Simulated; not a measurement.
# AlNH (quartet): PBE, r2SCAN, PBE0, B3LYP over vertical spin and charge gaps and displaced geometries, cc-pVDZ

Aim: run AlNH (quartet) with these functionals over vertical spin and charge gaps and displaced geometries, and hold them against the top wave-function level at the same points.

Computed with an electronic-structure code, Gaussian basis. Level: cc-pVDZ, all electrons in the functionals.

The runs, in order: PBE, r2SCAN, PBE0, B3LYP, at charge 0, quartet; charge 0, doublet; charge 0, sextet; charge 1, triplet; charge 1, quintet; displaced geometry v1; displaced geometry v2.

32 further runs of the same task are left out: 8 for a known fault of the program, 7 that didn't finish, 17 set aside as unsound or not needed.

### Step 1. What is computed

The geometry is a PBE0/def2-TZVP stationary point (not a proven minimum).

3 atoms, charge 0, spin multiplicity 4.

Atoms are counted from 1 here; the program's logs count them from 0.

Bond lengths: Al1–N2 1.919 Å, Al1–H3 1.612 Å. Angles: N2–Al1–H3 112.5°.

No dispersion term is added. B3LYP takes the VWN-RPA correlation.

The geometry shown and the zero of energy belong to the point charge 0, quartet. The yardstick, UCCSDT(Q), and other wave-function levels (R restricted, U unrestricted, valence and pair active spaces) come from earlier runs.

### Step 2. PBE, charge 0, quartet

in.yaml

```yaml
crystal:
  periodic: [false, false, false]
  atoms:
    - {symbol: Al, position_ang: [0.000000, -0.104664, 0.617425]}
    - {symbol: N, position_ang: [0.000000, 0.107524, -1.289743]}
    - {symbol: H, position_ang: [0.000000, 1.307572, 1.394905]}
basis:
  gaussian: {orbitals: cc-pVDZ}
magnetization: {spin_polarized: true, initial_magnetization: 3}
hamiltonian: {xc: {name: PBE}}
output: {orbitals: {seedname: orbitals}}
```

Started as:

```sh
> dft run in.yaml --threads 1 --pin off --events-out ev --progress --plain --max-ram 2393MiB
```

The program printed (excerpt; [...] marks lines left out):

```text
Functional definition: PBE
  name "PBE"
  cite "Perdew, Burke & Ernzerhof, Phys. Rev. Lett. 77, 3865 (1996) doi:10.1103/PhysRevLett.77.3865"
  parent pbe
[...]
360 factors; integrals over basis functions are off by at most 1.0e-3 eV
[...]
mean field -8092.78727927 eV, -297.4044470248 hartree, gradient 1.3e-5 eV, S^2 3.754610; 4 other end points of the search recorded, 0 dependent functions left out
reference -8092.78731382 eV, -297.4044482948 hartree; 12, 9 occupied and 25, 28 virtual orbitals, 360 factors
Total energy: -8092.78731382 eV, -297.4044482948 hartree
```

Run time: 1.6 s. Hardware: 1 thread of Arm Neoverse V1, shared host.

From the report: ⟨S²⟩ of the determinant 3.755 (pure quartet: 3.75).

### Step 3. PBE, charge 0, doublet

Edit in.yaml of step 2 so:

```diff
@@ -8,3 +8,3 @@
   gaussian: {orbitals: cc-pVDZ}
-magnetization: {spin_polarized: true, initial_magnetization: 3}
+magnetization: {spin_polarized: true, initial_magnetization: 1}
 hamiltonian: {xc: {name: PBE}}
```

The command is unchanged.

The program printed (excerpt; [...] marks lines left out):

```text
Functional definition: PBE
  name "PBE"
  cite "Perdew, Burke & Ernzerhof, Phys. Rev. Lett. 77, 3865 (1996) doi:10.1103/PhysRevLett.77.3865"
  parent pbe
[...]
360 factors; integrals over basis functions are off by at most 1.0e-3 eV
[...]
mean field -8093.15701516 eV, -297.4180345684 hartree, gradient 5.9e-6 eV, S^2 1.310878; 10 other end points of the search recorded, 0 dependent functions left out
reference -8093.15704892 eV, -297.4180358088 hartree; 11, 10 occupied and 26, 27 virtual orbitals, 360 factors
Total energy: -8093.15704892 eV, -297.4180358088 hartree
```

Wall time 7 s (1 thread of Arm Neoverse V1, shared host).

From the report: ⟨S²⟩ of the determinant 1.311 (pure doublet: 0.75). The determinant is far from a pure spin state, so its energy mixes those of several spin states (harmless only where they are near-degenerate, as at dissociation).

From charge 0, quartet: -0.370 eV.

### Step 4. PBE, charge 0, sextet

Edit in.yaml of step 3 so:

```diff
@@ -8,3 +8,3 @@
   gaussian: {orbitals: cc-pVDZ}
-magnetization: {spin_polarized: true, initial_magnetization: 1}
+magnetization: {spin_polarized: true, initial_magnetization: 5}
 hamiltonian: {xc: {name: PBE}}
```

Launched as before.

The program printed (excerpt; [...] marks lines left out):

```text
Functional definition: PBE
  name "PBE"
  cite "Perdew, Burke & Ernzerhof, Phys. Rev. Lett. 77, 3865 (1996) doi:10.1103/PhysRevLett.77.3865"
  parent pbe
[...]
360 factors; integrals over basis functions are off by at most 1.0e-3 eV
[...]
mean field -8088.81098229 eV, -297.2583208061 hartree, gradient 5.0e-5 eV, S^2 8.755161; 1 other end points of the search recorded, 0 dependent functions left out
reference -8088.81101996 eV, -297.2583221905 hartree; 13, 8 occupied and 24, 29 virtual orbitals, 360 factors
Total energy: -8088.81101996 eV, -297.2583221905 hartree
```

Wall time 1.1 s (1 thread of Arm Neoverse V1, shared host).

From the report: ⟨S²⟩ of the determinant 8.755 (pure sextet: 8.75).

From charge 0, quartet: +3.976 eV.

### Step 5. PBE, charge 1, triplet

Edit in.yaml of step 4 so:

```diff
@@ -8,3 +8,4 @@
   gaussian: {orbitals: cc-pVDZ}
-magnetization: {spin_polarized: true, initial_magnetization: 5}
+total_charge: 1
+magnetization: {spin_polarized: true, initial_magnetization: 2}
 hamiltonian: {xc: {name: PBE}}
```

The command is unchanged.

The program printed (excerpt; [...] marks lines left out):

```text
Functional definition: PBE
  name "PBE"
  cite "Perdew, Burke & Ernzerhof, Phys. Rev. Lett. 77, 3865 (1996) doi:10.1103/PhysRevLett.77.3865"
  parent pbe
[...]
360 factors; integrals over basis functions are off by at most 1.0e-3 eV
[...]
mean field -8084.83044448 eV, -297.1120387397 hartree, gradient 5.8e-5 eV, S^2 2.050126; 3 other end points of the search recorded, 0 dependent functions left out
reference -8084.83047780 eV, -297.1120399641 hartree; 11, 9 occupied and 26, 28 virtual orbitals, 360 factors
Total energy: -8084.83047780 eV, -297.1120399641 hartree
```

It took 1.3 s on 1 thread of Arm Neoverse V1, shared host.

From the report: ⟨S²⟩ of the determinant 2.050 (pure triplet: 2.00).

From charge 0, quartet: +7.957 eV.

### Step 6. PBE, charge 1, quintet

Edit in.yaml of step 5 so:

```diff
@@ -9,3 +9,3 @@
 total_charge: 1
-magnetization: {spin_polarized: true, initial_magnetization: 2}
+magnetization: {spin_polarized: true, initial_magnetization: 4}
 hamiltonian: {xc: {name: PBE}}
```

Same command.

The program printed (excerpt; [...] marks lines left out):

```text
Functional definition: PBE
  name "PBE"
  cite "Perdew, Burke & Ernzerhof, Phys. Rev. Lett. 77, 3865 (1996) doi:10.1103/PhysRevLett.77.3865"
  parent pbe
[...]
360 factors; integrals over basis functions are off by at most 1.0e-3 eV
[...]
mean field -8082.85609157 eV, -297.0394826085 hartree, gradient 6.7e-5 eV, S^2 6.007942; 0 other end points of the search recorded, 0 dependent functions left out
reference -8082.85612586 eV, -297.0394838685 hartree; 12, 8 occupied and 25, 29 virtual orbitals, 360 factors
Total energy: -8082.85612586 eV, -297.0394838685 hartree
```

It took 0.75 s on 1 thread of Arm Neoverse V1, shared host.

From the report: ⟨S²⟩ of the determinant 6.008 (pure quintet: 6.00).

From charge 0, quartet: +9.931 eV.

### Step 7. PBE, displaced geometry v1

in.yaml

```yaml
crystal:
  periodic: [false, false, false]
  atoms:
    - {symbol: Al, position_ang: [-0.000853, -0.100316, 0.622435]}
    - {symbol: N, position_ang: [-0.001686, 0.095729, -1.295886]}
    - {symbol: H, position_ang: [0.046278, 1.355087, 1.346149]}
basis:
  gaussian: {orbitals: cc-pVDZ}
magnetization: {spin_polarized: true, initial_magnetization: 3}
hamiltonian: {xc: {name: PBE}}
output: {orbitals: {seedname: orbitals}}
```

The command is unchanged.

The program printed (excerpt; [...] marks lines left out):

```text
Functional definition: PBE
  name "PBE"
  cite "Perdew, Burke & Ernzerhof, Phys. Rev. Lett. 77, 3865 (1996) doi:10.1103/PhysRevLett.77.3865"
  parent pbe
[...]
360 factors; integrals over basis functions are off by at most 1.0e-3 eV
[...]
mean field -8092.79970831 eV, -297.4049037839 hartree, gradient 1.5e-5 eV, S^2 3.754806; 6 other end points of the search recorded, 0 dependent functions left out
reference -8092.79974268 eV, -297.4049050469 hartree; 12, 9 occupied and 25, 28 virtual orbitals, 360 factors
Total energy: -8092.79974268 eV, -297.4049050469 hartree
```

Run time: 1.7 s. Hardware: 1 thread of Arm Neoverse V1, shared host.

From the report: ⟨S²⟩ of the determinant 3.755 (pure quartet: 3.75).

From charge 0, quartet: -0.012 eV.

### Step 8. PBE, displaced geometry v2

in.yaml

```yaml
crystal:
  periodic: [false, false, false]
  atoms:
    - {symbol: Al, position_ang: [0.057108, -0.106880, 0.613476]}
    - {symbol: N, position_ang: [-0.107767, 0.113682, -1.282098]}
    - {symbol: H, position_ang: [-0.031146, 1.281306, 1.394369]}
basis:
  gaussian: {orbitals: cc-pVDZ}
magnetization: {spin_polarized: true, initial_magnetization: 3}
hamiltonian: {xc: {name: PBE}}
output: {orbitals: {seedname: orbitals}}
```

The command is unchanged.

The program printed (excerpt; [...] marks lines left out):

```text
Functional definition: PBE
  name "PBE"
  cite "Perdew, Burke & Ernzerhof, Phys. Rev. Lett. 77, 3865 (1996) doi:10.1103/PhysRevLett.77.3865"
  parent pbe
[...]
360 factors; integrals over basis functions are off by at most 1.0e-3 eV
[...]
mean field -8092.77741060 eV, -297.4040843578 hartree, gradient 1.3e-5 eV, S^2 3.754533; 4 other end points of the search recorded, 0 dependent functions left out
reference -8092.77744516 eV, -297.4040856280 hartree; 12, 9 occupied and 25, 28 virtual orbitals, 360 factors
Total energy: -8092.77744516 eV, -297.4040856280 hartree
```

Wall time 1.6 s (1 thread of Arm Neoverse V1, shared host).

From the report: ⟨S²⟩ of the determinant 3.755 (pure quartet: 3.75).

From charge 0, quartet: +0.010 eV.

### Step 9. r2SCAN, charge 0, quartet

in.yaml

```yaml
crystal:
  periodic: [false, false, false]
  atoms:
    - {symbol: Al, position_ang: [0.000000, -0.104664, 0.617425]}
    - {symbol: N, position_ang: [0.000000, 0.107524, -1.289743]}
    - {symbol: H, position_ang: [0.000000, 1.307572, 1.394905]}
basis:
  gaussian: {orbitals: cc-pVDZ}
magnetization: {spin_polarized: true, initial_magnetization: 3}
hamiltonian: {xc: {name: r2SCAN}}
```

Launched as before.

The program printed (excerpt; [...] marks lines left out):

```text
Functional definition: r2SCAN
  name "r2SCAN"
  cite "Furness, Kaplan, Ning, Perdew & Sun, J. Phys. Chem. Lett. 11, 8208 (2020) doi:10.1021/acs.jpclett.0c02405"
  cite "Furness, Kaplan, Ning, Perdew & Sun, J. Phys. Chem. Lett. 11, 9248 (2020) doi:10.1021/acs.jpclett.0c03077"
  parent r2scan
[...]
360 factors; integrals over basis functions are off by at most 1.0e-3 eV
[...]
mean field -8096.91896112 eV, -297.5562835323 hartree, gradient 3.0e-5 eV, S^2 3.760502; 3 other end points of the search recorded, 0 dependent functions left out
reference -8096.91897437 eV, -297.5562840192 hartree; 12, 9 occupied and 25, 28 virtual orbitals, 360 factors
Total energy: -8096.91897437 eV, -297.5562840192 hartree
```

It took 2.5 s on 1 thread of Arm Neoverse V1, shared host.

From the report: ⟨S²⟩ of the determinant 3.761 (pure quartet: 3.75).

### Step 10. r2SCAN, charge 0, doublet

Edit in.yaml of step 9 so:

```diff
@@ -8,3 +8,4 @@
   gaussian: {orbitals: cc-pVDZ}
-magnetization: {spin_polarized: true, initial_magnetization: 3}
+magnetization: {spin_polarized: true, initial_magnetization: 1}
 hamiltonian: {xc: {name: r2SCAN}}
+output: {forces: true}
```

Same command.

The program printed:

```text
Functional definition: r2SCAN
  name "r2SCAN"
  cite "Furness, Kaplan, Ning, Perdew & Sun, J. Phys. Chem. Lett. 11, 8208 (2020) doi:10.1021/acs.jpclett.0c02405"
  cite "Furness, Kaplan, Ning, Perdew & Sun, J. Phys. Chem. Lett. 11, 9248 (2020) doi:10.1021/acs.jpclett.0c03077"
  parent r2scan
  parameter k0 = 0.174
  parameter k1 = 0.065
  parameter a1 = 4.9479
  exchange = r2scan_x(k0 = k0, k1 = k1, a1 = a1)
  correlation = r2scan_c
360 factors; integrals over basis functions are off by at most 1.0e-3 eV
mean field evaluation 1: about -8086.6019 eV, gradient 3.9e1 eV
mean field evaluation 2: about -7972.3934 eV, gradient 9.3e1 eV
mean field evaluation 4: about -8090.7732 eV, gradient 2.9e1 eV
mean field evaluation 8: about -8096.8520 eV, gradient 1.6e0 eV
mean field evaluation 16: about -8096.9043 eV, gradient 2.8e-3 eV
mean field evaluation 32: about -8097.1713 eV, gradient 3.0e-3 eV
mean field evaluation 64: about -8096.9043 eV, gradient 4.1e-4 eV
mean field evaluation 96: about -8096.9042 eV, gradient 6.2e-2 eV
mean field evaluation 128: about -8096.6278 eV, gradient 4.3e0 eV
mean field -8097.17128407 eV, -297.5655562299 hartree, gradient 1.7e-6 eV, S^2 1.478095; 12 other end points of the search recorded, 0 dependent functions left out
the calculation of the forces begins
reference -8097.17129751 eV, -297.5655567235 hartree; 11, 10 occupied and 26, 27 virtual orbitals, 360 factors
Total energy: -8097.17129751 eV, -297.5655567235 hartree
Atom 0 at     0.000000    -0.104664     0.617425 Å, force     0.000000     0.550936    -0.967105 eV/Å
Atom 1 at     0.000000     0.107524    -1.289743 Å, force     0.000000    -0.329179     0.758631 eV/Å
Atom 2 at     0.000000     1.307572     1.394905 Å, force    -0.000000    -0.221758     0.208474 eV/Å
Dipole moment:     0.000000    -0.140872     0.482779 e Å
```

Wall time 15 s (1 thread of Arm Neoverse V1, shared host).

From the report: ⟨S²⟩ of the determinant 1.478 (pure doublet: 0.75). The determinant is far from a pure spin state, so its energy mixes those of several spin states (harmless only where they are near-degenerate, as at dissociation).

From charge 0, quartet: -0.252 eV.

### Step 11. r2SCAN, charge 0, sextet

Edit in.yaml of step 10 so:

```diff
@@ -8,3 +8,3 @@
   gaussian: {orbitals: cc-pVDZ}
-magnetization: {spin_polarized: true, initial_magnetization: 1}
+magnetization: {spin_polarized: true, initial_magnetization: 5}
 hamiltonian: {xc: {name: r2SCAN}}
```

Launched as before.

The program printed:

```text
Functional definition: r2SCAN
  name "r2SCAN"
  cite "Furness, Kaplan, Ning, Perdew & Sun, J. Phys. Chem. Lett. 11, 8208 (2020) doi:10.1021/acs.jpclett.0c02405"
  cite "Furness, Kaplan, Ning, Perdew & Sun, J. Phys. Chem. Lett. 11, 9248 (2020) doi:10.1021/acs.jpclett.0c03077"
  parent r2scan
  parameter k0 = 0.174
  parameter k1 = 0.065
  parameter a1 = 4.9479
  exchange = r2scan_x(k0 = k0, k1 = k1, a1 = a1)
  correlation = r2scan_c
360 factors; integrals over basis functions are off by at most 1.0e-3 eV
mean field evaluation 1: about -8092.4409 eV, gradient 7.1e0 eV
mean field evaluation 2: about -8089.5661 eV, gradient 1.8e1 eV
mean field evaluation 4: about -8093.1214 eV, gradient 4.6e-1 eV
mean field evaluation 8: about -8093.1192 eV, gradient 1.8e-2 eV
mean field evaluation 16: about -8093.1192 eV, gradient 1.1e-5 eV
mean field -8093.11921423 eV, -297.4166454096 hartree, gradient 1.1e-5 eV, S^2 8.761926; 0 other end points of the search recorded, 0 dependent functions left out
the calculation of the forces begins
reference -8093.11922770 eV, -297.4166459048 hartree; 13, 8 occupied and 24, 29 virtual orbitals, 360 factors
Total energy: -8093.11922770 eV, -297.4166459048 hartree
Atom 0 at     0.000000    -0.104664     0.617425 Å, force     0.000000    -1.678702     3.334242 eV/Å
Atom 1 at     0.000000     0.107524    -1.289743 Å, force    -0.000000     0.813295    -3.191940 eV/Å
Atom 2 at     0.000000     1.307572     1.394905 Å, force    -0.000000     0.865407    -0.142301 eV/Å
Dipole moment:     0.000000     0.120429    -0.384080 e Å
```

It took 2.2 s on 1 thread of Arm Neoverse V1, shared host.

From the report: ⟨S²⟩ of the determinant 8.762 (pure sextet: 8.75).

From charge 0, quartet: +3.800 eV.

### Step 12. r2SCAN, charge 1, triplet

Edit in.yaml of step 11 so:

```diff
@@ -8,3 +8,4 @@
   gaussian: {orbitals: cc-pVDZ}
-magnetization: {spin_polarized: true, initial_magnetization: 5}
+total_charge: 1
+magnetization: {spin_polarized: true, initial_magnetization: 2}
 hamiltonian: {xc: {name: r2SCAN}}
```

Launched as before.

The program printed:

```text
Functional definition: r2SCAN
  name "r2SCAN"
  cite "Furness, Kaplan, Ning, Perdew & Sun, J. Phys. Chem. Lett. 11, 8208 (2020) doi:10.1021/acs.jpclett.0c02405"
  cite "Furness, Kaplan, Ning, Perdew & Sun, J. Phys. Chem. Lett. 11, 9248 (2020) doi:10.1021/acs.jpclett.0c03077"
  parent r2scan
  parameter k0 = 0.174
  parameter k1 = 0.065
  parameter a1 = 4.9479
  exchange = r2scan_x(k0 = k0, k1 = k1, a1 = a1)
  correlation = r2scan_c
360 factors; integrals over basis functions are off by at most 1.0e-3 eV
mean field evaluation 1: about -8059.5416 eV, gradient 6.3e1 eV
mean field evaluation 2: about -7898.8754 eV, gradient 1.1e2 eV
mean field evaluation 4: about -8083.5382 eV, gradient 2.4e1 eV
mean field evaluation 8: about -8088.7888 eV, gradient 5.3e-1 eV
mean field evaluation 16: about -8088.8065 eV, gradient 1.4e-3 eV
mean field -8088.80653505 eV, -297.2581573729 hartree, gradient 3.6e-5 eV, S^2 2.141572; 2 other end points of the search recorded, 0 dependent functions left out
the calculation of the forces begins
reference -8088.80654805 eV, -297.2581578509 hartree; 11, 9 occupied and 26, 28 virtual orbitals, 360 factors
Total energy: -8088.80654805 eV, -297.2581578509 hartree
Atom 0 at     0.000000    -0.104664     0.617425 Å, force    -0.000000     1.094341    -0.145018 eV/Å
Atom 1 at     0.000000     0.107524    -1.289743 Å, force     0.000000    -0.478893    -0.191684 eV/Å
Atom 2 at     0.000000     1.307572     1.394905 Å, force    -0.000000    -0.615448     0.336702 eV/Å
Dipole moment:     0.000000    -0.398768     0.714745 e Å
```

It took 2.5 s on 1 thread of Arm Neoverse V1, shared host.

From the report: ⟨S²⟩ of the determinant 2.142 (pure triplet: 2.00).

From charge 0, quartet: +8.112 eV.

### Step 13. r2SCAN, charge 1, quintet

Edit in.yaml of step 12 so:

```diff
@@ -9,4 +9,3 @@
 total_charge: 1
-magnetization: {spin_polarized: true, initial_magnetization: 2}
+magnetization: {spin_polarized: true, initial_magnetization: 4}
 hamiltonian: {xc: {name: r2SCAN}}
-output: {forces: true}
```

The command is unchanged.

The program printed (excerpt; [...] marks lines left out):

```text
Functional definition: r2SCAN
  name "r2SCAN"
  cite "Furness, Kaplan, Ning, Perdew & Sun, J. Phys. Chem. Lett. 11, 8208 (2020) doi:10.1021/acs.jpclett.0c02405"
  cite "Furness, Kaplan, Ning, Perdew & Sun, J. Phys. Chem. Lett. 11, 9248 (2020) doi:10.1021/acs.jpclett.0c03077"
  parent r2scan
[...]
360 factors; integrals over basis functions are off by at most 1.0e-3 eV
[...]
mean field -8087.11561503 eV, -297.1960172085 hartree, gradient 8.9e-6 eV, S^2 6.017830; 0 other end points of the search recorded, 0 dependent functions left out
reference -8087.11562764 eV, -297.1960176718 hartree; 12, 8 occupied and 25, 29 virtual orbitals, 360 factors
Total energy: -8087.11562764 eV, -297.1960176718 hartree
```

Wall time 1.9 s (1 thread of Arm Neoverse V1, shared host).

From the report: ⟨S²⟩ of the determinant 6.018 (pure quintet: 6.00).

From charge 0, quartet: +9.803 eV.

### Step 14. r2SCAN, displaced geometry v1

in.yaml

```yaml
crystal:
  periodic: [false, false, false]
  atoms:
    - {symbol: Al, position_ang: [-0.000853, -0.100316, 0.622435]}
    - {symbol: N, position_ang: [-0.001686, 0.095729, -1.295886]}
    - {symbol: H, position_ang: [0.046278, 1.355087, 1.346149]}
basis:
  gaussian: {orbitals: cc-pVDZ}
magnetization: {spin_polarized: true, initial_magnetization: 3}
hamiltonian: {xc: {name: r2SCAN}}
```

Same command.

The program printed (excerpt; [...] marks lines left out):

```text
Functional definition: r2SCAN
  name "r2SCAN"
  cite "Furness, Kaplan, Ning, Perdew & Sun, J. Phys. Chem. Lett. 11, 8208 (2020) doi:10.1021/acs.jpclett.0c02405"
  cite "Furness, Kaplan, Ning, Perdew & Sun, J. Phys. Chem. Lett. 11, 9248 (2020) doi:10.1021/acs.jpclett.0c03077"
  parent r2scan
[...]
360 factors; integrals over basis functions are off by at most 1.0e-3 eV
[...]
mean field -8096.92666962 eV, -297.5565668146 hartree, gradient 2.7e-5 eV, S^2 3.761036; 3 other end points of the search recorded, 0 dependent functions left out
reference -8096.92668280 eV, -297.5565672988 hartree; 12, 9 occupied and 25, 28 virtual orbitals, 360 factors
Total energy: -8096.92668280 eV, -297.5565672988 hartree
```

Run time: 2.5 s. Hardware: 1 thread of Arm Neoverse V1, shared host.

From the report: ⟨S²⟩ of the determinant 3.761 (pure quartet: 3.75).

From charge 0, quartet: -0.008 eV.

### Step 15. r2SCAN, displaced geometry v2

in.yaml

```yaml
crystal:
  periodic: [false, false, false]
  atoms:
    - {symbol: Al, position_ang: [0.057108, -0.106880, 0.613476]}
    - {symbol: N, position_ang: [-0.107767, 0.113682, -1.282098]}
    - {symbol: H, position_ang: [-0.031146, 1.281306, 1.394369]}
basis:
  gaussian: {orbitals: cc-pVDZ}
magnetization: {spin_polarized: true, initial_magnetization: 3}
hamiltonian: {xc: {name: r2SCAN}}
output: {forces: true}
```

The command is unchanged.

The program printed:

```text
Functional definition: r2SCAN
  name "r2SCAN"
  cite "Furness, Kaplan, Ning, Perdew & Sun, J. Phys. Chem. Lett. 11, 8208 (2020) doi:10.1021/acs.jpclett.0c02405"
  cite "Furness, Kaplan, Ning, Perdew & Sun, J. Phys. Chem. Lett. 11, 9248 (2020) doi:10.1021/acs.jpclett.0c03077"
  parent r2scan
  parameter k0 = 0.174
  parameter k1 = 0.065
  parameter a1 = 4.9479
  exchange = r2scan_x(k0 = k0, k1 = k1, a1 = a1)
  correlation = r2scan_c
360 factors; integrals over basis functions are off by at most 1.0e-3 eV
mean field evaluation 1: about -8095.2161 eV, gradient 1.7e1 eV
mean field evaluation 2: about -8087.7061 eV, gradient 3.7e1 eV
mean field evaluation 4: about -8096.8967 eV, gradient 1.3e0 eV
mean field evaluation 8: about -8096.9128 eV, gradient 1.2e-2 eV
mean field evaluation 16: about -8096.9128 eV, gradient 1.1e-4 eV
mean field -8096.91283239 eV, -297.5560583055 hartree, gradient 2.7e-5 eV, S^2 3.760305; 3 other end points of the search recorded, 0 dependent functions left out
the calculation of the forces begins
reference -8096.91284565 eV, -297.5560587930 hartree; 12, 9 occupied and 25, 28 virtual orbitals, 360 factors
Total energy: -8096.91284565 eV, -297.5560587930 hartree
Atom 0 at     0.057108    -0.106880     0.613476 Å, force     0.083609    -0.451548     0.481024 eV/Å
Atom 1 at    -0.107767     0.113682    -1.282098 Å, force    -0.057756     0.114538    -0.611327 eV/Å
Atom 2 at    -0.031146     1.281306     1.394369 Å, force    -0.025853     0.337010     0.130303 eV/Å
Dipole moment:     0.034349    -0.149482     0.248551 e Å
```

Run time: 2.7 s. Hardware: 1 thread of Arm Neoverse V1, shared host.

From the report: ⟨S²⟩ of the determinant 3.760 (pure quartet: 3.75).

From charge 0, quartet: +0.006 eV.

(Continued in part 2 of 3.)
